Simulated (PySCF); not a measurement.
# B97M-D3(BJ)/Sapporo-DZP (density fitting with def2-universal-jkfit) run of Cl2 (chlorine)

Aim: a geometry optimisation of Cl2 (chlorine). The job is set up through a Python script.

The results are computed with PySCF 2.14.0.

8 further runs of the same task are left out: 2 that didn't finish, 6 set aside as unsound or not needed.

**1. Starting point**

Cl2 has 2 atoms, charge 0, and is taken as a singlet. As SMILES, `ClCl`. The coordinates come from a GFN2-xTB relaxation. The run starts from this shape.

Bond lengths: Cl1–Cl2 2.016 Å.

**2. A geometry optimisation at B97M-D3(BJ)/Sapporo-DZP (density fitting with def2-universal-jkfit)**

File mol.sdf:

```

     RDKit          3D

  2  1  0  0  0  0  0  0  0  0999 V2000
    0.8599   -0.2863    0.4409 Cl  0  0  0  0  0  0  0  0  0  0  0  0
   -0.8599    0.2863   -0.4409 Cl  0  0  0  0  0  0  0  0  0  0  0  0
  2  1  1  0
M  END
$$$$
```

File input.py:

```python
# ClCl
from pyscf import gto, dft
from pyscf.geomopt.geometric_solver import kernel as optimise
from rdkit import Chem

rd = Chem.MolFromMolFile('mol.sdf', removeHs=False, sanitize=False)
xyz = rd.GetConformer().GetPositions()
geom = [(a.GetSymbol(), tuple(x)) for a, x in zip(rd.GetAtoms(), xyz)]
for s, x in geom:
    print('%-2s %12.6f %12.6f %12.6f' % (s, *x))

system = gto.M(
    atom=geom,
    basis='sapporo-dzp',
    verbose=3,
    max_memory=1860,
)

mf = dft.RKS(system)
mf.xc = 'b97m-d3bj'
mf = mf.density_fit(auxbasis='def2-universal-jkfit')
converged, mol_eq = optimise(mf, maxsteps=100, convergence_set='GAU_TIGHT')
print('converged:', converged)
print(mol_eq.tostring())

mf.reset(mol_eq)
system = mol_eq
mf.kernel()
etot = mf.e_tot
print('E(%s) = %.9f' % ('B97M-D3(BJ)', etot))
```

Started as:

```console
$ OMP_NUM_THREADS=1 python input.py
```

Q: Predict the results. Wanted: total energy at the end; dipole moment; HOMO energy; LUMO energy; HOMO–LUMO gap; bond length; dispersion energy.

**Answer.** As computed:

Level: B97M-D3(BJ)/Sapporo-DZP (density fitting with def2-universal-jkfit).

```
               quantity          value
total energy at the end  -920.21416 Eh
          dipole moment         0.00 D
            HOMO energy       -7.82 eV
            LUMO energy       -4.24 eV
          HOMO–LUMO gap        3.57 eV
            bond length        2.006 Å
      dispersion energy  -14.43 kJ/mol
```

At the final geometry: Bond lengths: Cl1–Cl2 2.006 Å. The optimisation took 4 steps and changed the energy by -0.001 eV. The measured bond length is 1.988 Å (Huber and Herzberg, Constants of Diatomic Molecules); the computed value is 0.018 Å (0.9 %) too high.

**Sources of the measured values.**

Huber and Herzberg, Constants of Diatomic Molecules quotes, for the gas: bond length 1.9879 Å.

The PySCF run behind this (2 atoms in its input) took 7.5 s (wall time) on one thread of Intel Xeon 6975P-C (Granite Rapids). The host was shared with other jobs, which can slow a run.
